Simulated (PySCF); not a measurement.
PySCF input (TPSSh/def2-TZVPD):

```python
from pyscf import gto, scf, dft

mol = gto.M(
    atom='''
    In    0.00000000    0.00000000    0.00000000
    ''',
    basis='def2-tzvpd',
    ecp='def2-tzvp',
    charge=0,
    spin=1,
    symmetry='D2h',
    verbose=4,
)

mf = dft.UKS(mol, xc='tpssh').density_fit(auxbasis='def2-universal-jkfit')
mf.grids.level = 3
mf.conv_tol = 1e-9
mf.max_cycle = 100
mf.max_memory = 1500
mf.kernel()
if not mf.converged:
    mf = mf.newton()
    mf.kernel(mf.make_rdm1())
mf.analyze()
```

Output:

```
PySCF version 2.14.0

[INPUT] verbose = 4
[INPUT] num. atoms = 1
[INPUT] num. electrons = 21
[INPUT] charge = 0
[INPUT] spin (= nelec alpha-beta = 2S) = 1
[INPUT] symmetry D2h subgroup None
[INPUT] Mole.unit = angstrom
[INPUT] Symbol           X                Y                Z      unit          X                Y                Z       unit  Magmom
[INPUT]  1 In     0.000000000000   0.000000000000   0.000000000000 AA    0.000000000000   0.000000000000   0.000000000000 Bohr   0.0

nuclear repulsion = 0
point group symmetry = SO3, use subgroup D2h
symmetry origin: [0. 0. 0.]
symmetry axis x: [1. 0. 0.]
symmetry axis y: [0. 1. 0.]
symmetry axis z: [0. 0. 1.]
num. orbitals of irrep Ag = 15
num. orbitals of irrep B1g = 4
num. orbitals of irrep B2g = 4
num. orbitals of irrep B3g = 4
num. orbitals of irrep Au = 2
num. orbitals of irrep B1u = 9
num. orbitals of irrep B2u = 9
num. orbitals of irrep B3u = 9
number of shells = 18
number of NR pGTOs = 97
number of NR cGTOs = 56
basis = def2-tzvpd
ecp = def2-tzvp

******** <class 'pyscf.df.df_jk.DFSymAdaptedUKS'> ********
method = DFSymAdaptedUKS
initial guess = minao
damping factor = 0
level_shift factor = 0
DIIS = <class 'pyscf.scf.diis.CDIIS'>
diis_start_cycle = 1
diis_space = 8
diis_damp = 0
SCF conv_tol = 1e-09
SCF conv_tol_grad = None
SCF max_cycles = 100
direct_scf = False
number electrons alpha = 11  beta = 10
XC library pyscf.dft.libxc version 7.1.2
    S. Lehtola, C. Steigemann, M. J. T. Oliveira, and M. A. L. Marques,  SoftwareX 7, 1–5 (2018)
XC functionals = tpssh
    V. N. Staroverov, G. E. Scuseria, J. Tao, and J. P. Perdew,  J. Chem. Phys. 119, 12129 (2003)
radial grids:
    Treutler-Ahlrichs [JCP 102, 346 (1995); DOI:10.1063/1.469408] (M4) radial grids

becke partition: Becke, JCP 88, 2547 (1988); DOI:10.1063/1.454033
pruning grids: <function nwchem_prune>
grids dens level: 3
symmetrized grids: D2h
atomic radii adjust function: <function treutler_atomic_radii_adjust>
small_rho_cutoff = 0
Freeze 0 electrons in irreps []
[...]
beta  HOMO (Ag) = -0.297780233715505  LUMO (B2u) = -0.070058664466834
  HOMO = -0.116284938582  LUMO = -0.0807574652418  gap/eV = 0.96675
Extra cycle  E= -190.04081379593  delta_E= -4.86e-12  |g|= 3.36e-07  |ddm|= 8.81e-06
converged SCF energy = -190.04081379593  <S^2> = 0.75266748  2S+1 = 2.0026657
**** SCF Summaries ****
Total Energy =                        -190.040813795930319
Nuclear Repulsion Energy =               0.000000000000000
One-electron Energy =                 -334.762932739216865
Two-electron Energy =                  144.722118943286546
Two-electron Coulomb Energy =          161.317243058344275
DFT Exchange-Correlation Energy =      -16.595124115057743
HOMO-LUMO gap [eV] =                     0.966751791372021
Wave-function symmetry = B1u
alpha occupancy for each irrep:     Ag  B1g  B2g  B3g   Au  B1u  B2u  B3u
                                     4    1    1    1    0    2    1    1
beta  occupancy for each irrep:     Ag  B1g  B2g  B3g   Au  B1u  B2u  B3u
                                     4    1    1    1    0    1    1    1
**** MO energy ****
alpha MO #1 (Ag #1), energy= -4.59263269026067 occ= 1
alpha MO #2 (B2u #1), energy= -3.0090453076734 occ= 1
alpha MO #3 (B3u #1), energy= -3.0090453076734 occ= 1
alpha MO #4 (B1u #1), energy= -3.00007737147102 occ= 1
alpha MO #5 (Ag #2), energy= -0.719780405111915 occ= 1
alpha MO #6 (B1g #1), energy= -0.719780405057256 occ= 1
alpha MO #7 (B2g #1), energy= -0.712041145277997 occ= 1
alpha MO #8 (B3g #1), energy= -0.712041145277998 occ= 1
alpha MO #9 (Ag #3), energy= -0.709170046180374 occ= 1
alpha MO #10 (Ag #4), energy= -0.323873587367667 occ= 1
alpha MO #11 (B1u #2), energy= -0.116284938581888 occ= 1
alpha MO #12 (B2u #2), energy= -0.0807574652418142 occ= 0
alpha MO #13 (B3u #2), energy= -0.0807574652418133 occ= 0
alpha MO #14 (Ag #5), energy= 0.00166133117693956 occ= 0
alpha MO #15 (B2g #2), energy= 0.0458923545413865 occ= 0
alpha MO #16 (B3g #2), energy= 0.0458923545413871 occ= 0
alpha MO #17 (Ag #6), energy= 0.0487423303639422 occ= 0
alpha MO #18 (B1g #2), energy= 0.0521767955030549 occ= 0
alpha MO #19 (Ag #7), energy= 0.0521984935209992 occ= 0
alpha MO #20 (B1u #3), energy= 0.0693530865304379 occ= 0
alpha MO #21 (B2u #3), energy= 0.0737139380333085 occ= 0
alpha MO #22 (B3u #3), energy= 0.0737139380333112 occ= 0
alpha MO #23 (B2g #3), energy= 0.220912517848825 occ= 0
alpha MO #24 (B3g #3), energy= 0.220912517848826 occ= 0
alpha MO #25 (Ag #8), energy= 0.221907875980962 occ= 0
alpha MO #26 (B1g #3), energy= 0.234310465945094 occ= 0
alpha MO #27 (Ag #9), energy= 0.234321486915788 occ= 0
alpha MO #28 (Ag #10), energy= 0.247757997945318 occ= 0
alpha MO #29 (B2u #4), energy= 0.513615483173566 occ= 0
alpha MO #30 (B3u #4), energy= 0.513615483173568 occ= 0
alpha MO #31 (B1u #4), energy= 0.514573312707671 occ= 0
alpha MO #32 (Au #1), energy= 0.692193393392622 occ= 0
alpha MO #33 (B1u #5), energy= 0.692193399886565 occ= 0
alpha MO #34 (B2u #5), energy= 0.69631593824354 occ= 0
alpha MO #35 (B3u #5), energy= 0.696315938243539 occ= 0
alpha MO #36 (B2u #6), energy= 0.696428109397002 occ= 0
alpha MO #37 (B3u #6), energy= 0.696428109397002 occ= 0
alpha MO #38 (B1u #6), energy= 0.696725502311315 occ= 0
alpha MO #39 (B1g #4), energy= 1.01359010789427 occ= 0
alpha MO #40 (Ag #11), energy= 1.01359198487107 occ= 0
alpha MO #41 (B2g #4), energy= 1.01708716004328 occ= 0
alpha MO #42 (B3g #4), energy= 1.01708716004328 occ= 0
alpha MO #43 (Ag #12), energy= 1.02095451301027 occ= 0
alpha MO #44 (B2u #7), energy= 2.15845283977316 occ= 0
alpha MO #45 (B3u #7), energy= 2.15845283977315 occ= 0
alpha MO #46 (Au #2), energy= 2.16620026182507 occ= 0
alpha MO #47 (B1u #7), energy= 2.16620026397745 occ= 0
alpha MO #48 (B2u #8), energy= 2.17258654130559 occ= 0
alpha MO #49 (B3u #8), energy= 2.17258654130558 occ= 0
alpha MO #50 (B1u #8), energy= 2.17449420051724 occ= 0
alpha MO #51 (Ag #13), energy= 2.60355395709871 occ= 0
alpha MO #52 (Ag #14), energy= 37.5431063299772 occ= 0
alpha MO #53 (B2u #9), energy= 38.7543070114949 occ= 0
alpha MO #54 (B3u #9), energy= 38.7543070114949 occ= 0
alpha MO #55 (B1u #9), energy= 38.757161034194 occ= 0
alpha MO #56 (Ag #15), energy= 125.064466875848 occ= 0
beta  MO #1 (Ag #1), energy= -4.59194929634316 occ= 1
beta  MO #2 (B2u #1), energy= -3.00925326683729 occ= 1
beta  MO #3 (B3u #1), energy= -3.00925326683729 occ= 1
beta  MO #4 (B1u #1), energy= -2.99759494917411 occ= 1
beta  MO #5 (Ag #2), energy= -0.719588109787924 occ= 1
beta  MO #6 (B1g #1), energy= -0.719588109803991 occ= 1
beta  MO #7 (B2g #1), energy= -0.708289862183651 occ= 1
beta  MO #8 (B3g #1), energy= -0.708289862183651 occ= 1
beta  MO #9 (Ag #3), energy= -0.704703930747758 occ= 1
beta  MO #10 (Ag #4), energy= -0.297780233715505 occ= 1
beta  MO #11 (B2u #2), energy= -0.070058664466834 occ= 0
beta  MO #12 (B3u #2), energy= -0.0700586644668322 occ= 0
beta  MO #13 (B1u #2), energy= -0.0551675712794286 occ= 0
beta  MO #14 (Ag #5), energy= 0.0133257181796713 occ= 0
beta  MO #15 (Ag #6), energy= 0.0596435607088262 occ= 0
beta  MO #16 (B1g #2), energy= 0.0603752641700379 occ= 0
beta  MO #17 (Ag #7), energy= 0.0603752675760339 occ= 0
beta  MO #18 (B2g #2), energy= 0.0625707829383297 occ= 0
beta  MO #19 (B3g #2), energy= 0.0625707829383302 occ= 0
beta  MO #20 (B2u #3), energy= 0.0846545468711595 occ= 0
beta  MO #21 (B3u #3), energy= 0.0846545468711555 occ= 0
beta  MO #22 (B1u #3), energy= 0.0944350953700956 occ= 0
beta  MO #23 (B1g #3), energy= 0.240351850973707 occ= 0
beta  MO #24 (Ag #8), energy= 0.240351894154653 occ= 0
beta  MO #25 (B2g #3), energy= 0.248083196134501 occ= 0
beta  MO #26 (B3g #3), energy= 0.248083196134502 occ= 0
beta  MO #27 (Ag #9), energy= 0.249760223695097 occ= 0
beta  MO #28 (Ag #10), energy= 0.254854844827295 occ= 0
beta  MO #29 (B2u #4), energy= 0.518047688420894 occ= 0
beta  MO #30 (B3u #4), energy= 0.518047688420895 occ= 0
beta  MO #31 (B1u #4), energy= 0.529627848614342 occ= 0
beta  MO #32 (B2u #5), energy= 0.697357427476301 occ= 0
beta  MO #33 (B3u #5), energy= 0.697357427476303 occ= 0
beta  MO #34 (B1u #5), energy= 0.712600987373627 occ= 0
beta  MO #35 (Au #1), energy= 0.712600993516663 occ= 0
beta  MO #36 (B2u #6), energy= 0.723868218241588 occ= 0
beta  MO #37 (B3u #6), energy= 0.723868218241589 occ= 0
beta  MO #38 (B1u #6), energy= 0.727425925613291 occ= 0
beta  MO #39 (B1g #4), energy= 1.01493880448139 occ= 0
beta  MO #40 (Ag #11), energy= 1.01493883017523 occ= 0
beta  MO #41 (B2g #4), energy= 1.03041100751479 occ= 0
beta  MO #42 (B3g #4), energy= 1.03041100751479 occ= 0
beta  MO #43 (Ag #12), energy= 1.03482091374571 occ= 0
beta  MO #44 (B2u #7), energy= 2.15846299230463 occ= 0
beta  MO #45 (B3u #7), energy= 2.15846299230463 occ= 0
beta  MO #46 (B1u #7), energy= 2.16955656487029 occ= 0
[...]
```
